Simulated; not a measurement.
P:
```
P
1.0
    1.65893    -5.15182     0.00000
    1.65893     5.15182     0.00000
    0.00000     0.00000     4.19355
P
4
Direct
  0.39481   0.60519   0.57282
  0.60519   0.39481   0.42718
  0.89481   0.10519   0.92718
  0.10519   0.89481   0.07282
```

Relaxed with PBEsol. Special points in fractions of this cell's reciprocal vectors: Γ (0.000, 0.000, 0.000); Y (-0.500, 0.500, 0.000); C0 (-0.276, 0.724, 0.000); Σ0 (0.276, 0.276, 0.000); Z (0.000, 0.000, 0.500); A0 (0.276, 0.276, 0.500); E0 (-0.276, 0.724, 0.500); T (-0.500, 0.500, 0.500); S (0.000, 0.500, 0.000); R (0.000, 0.500, 0.500).

Task: List the band energies nearest the Fermi level at these points for the unnamed program at the PBEsol level (PAW).

Result: In eV from the Fermi level; about four levels below and three above (degenerate sets whole), none deeper than 8.9 eV; points with the same levels are listed once.

| k | below | above |
|---|---|---|
| Γ | -4.03 -2.88 -2.58 -1.31 | 0.96 1.17 1.89 |
| Y | -4.29 -2.13 -1.81 -0.41 | 0.52 0.59 2.41 |
| C0 | -3.63 -3.17 -2.81 -2.12 | 0.55 0.67 1.15 |
| Z | -3.04 -3.04 -0.89 -0.89 | 1.48 1.48 2.29 2.29 |
| A0 | -4.70 -4.70 -2.07 -2.07 | 1.99 1.99 4.03 4.03 |
| T | -2.45 -2.45 -1.27 -1.27 | 1.30 1.30 2.67 2.67 |
| S | -3.20 -3.20 -2.62 -2.62 | 0.79 0.79 1.02 1.02 |
| R | -5.72 -5.72 -2.06 -2.06 | 1.56 1.56 4.63 4.63 |

Space group Cmce (black phosphorus). The cell was relaxed with PBEsol under the symmetry of its start. A crystal of weakly bound layers computed without a dispersion correction: the cell and the soft elastic constants depend strongly on that. The measured gap is 0.35 eV (temperature not stated; as given in arXiv:1807.05623), which this level misses. The Fermi level of a semimetal is unsure by some 0.05 eV on such meshes.

Potentials: the later of the program's two PAW sets.
